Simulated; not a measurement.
Property card for TaAl₃

TaAl3:
```yaml
crystal:
  lattice:
    - [-1.91780, 1.91780, 4.25245]
    - [1.91780, -1.91780, 4.25245]
    - [1.91780, 1.91780, -4.25245]
  atoms:
    - { symbol: Ta, position: [0.50000, 0.50000, 0.00000] }
    - { symbol: Al, position: [0.00000, 0.00000, 0.00000] }
    - { symbol: Al, position: [0.75000, 0.25000, 0.50000] }
    - { symbol: Al, position: [0.25000, 0.75000, 0.50000] }
```

Space group I4/mmm (No. 139); conventional cell a = 3.836 Å, b = 3.836 Å, c = 8.505 Å, α = 90.00°, β = 90.00°, γ = 90.00°.

Method: r²SCAN (plane waves, PAW). The cell and atoms are relaxed at this level. Other levels are named where they apply.

Cell and energy:

```json
{
 "volume_per_atom": "15.64 Å³",
 "density": "6.95 g/cm³",
 "Formation energy from the elements (no fitted shifts)": "-36 kJ/mol of atoms"
}
```

Electronic structure:

```json
{
  "electronic_character": "metallic (no gap)",
  "Density of states at the Fermi level": "0.15 states/eV per atom (mean over ±0.08 eV)"
}
```

Mechanics:

```json
{
 "Bulk modulus (Birch–Murnaghan fit)": "143 GPa",
 "Pressure derivative B′": "4.0"
}
```

Charges:

```json
{
  "bader_charges": "Ta -1.25, Al +0.40 to +0.44 e"
}
```

Measured values beside these (the calculation is for a static lattice, so differences also hold thermal and zero-point effects unless the basis says static lattice):

```tsv
quantity	measured	r²SCAN	basis and source
ΔH_f (eV/atom)	-0.31	-0.37	room temperature; 298 K; as given in Amanda Wang, Ryan Kingsbury, Matthew McDermott et al., Scientific Reports (2021), doi:10.1038/s41598-021-94550-5
```

The workflow started from an entry of the Crystallography Open Database (COD, 293 K). Its standing as an ambient phase is unchecked. The r²SCAN relaxation kept the symmetry of its start; its stability against distortions is not shown here. The run is not spin-polarised. Axis ratios of metals converge slowly with the k-mesh, so a and c are less sure than the volume. The references are the lowest solids computed at this level, not always the standard phases. Scalar-relativistic: spin–orbit coupling is off unless named, which matters more the heavier the elements.

Potentials: the later of the program's two PAW sets.
